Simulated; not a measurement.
System: rock-salt YN. Method: PBE (plane waves, PAW).

Numerical settings: plane-wave cutoff 500 eV, 14×14×14 k mesh, Fermi–Dirac smearing 0.05 eV, scalar-relativistic PAW data made under PBE.

Computed at the level's own relaxed cell.

Problem. Predict the volume per atom, lattice constant a and band gap.

Solution. 
- volume per atom = 14.76 Å³/atom
- lattice constant a = 4.906 Å
- band gap = 0.21 eV (on the SCF k mesh)

Measured, for comparison: equilibrium volume per atom 14.5 Å³/atom, lattice constant a 4.877 Å (temperature not stated, no zero-point or thermal correction; as tabulated in Soto et al. (2007), arXiv:cond-mat/0703568). Computed (rounded) less measured: equilibrium volume per atom +1.8 %, lattice constant a +0.6 %.

Spin–orbit coupling is not included.

Computed values are for the static lattice.
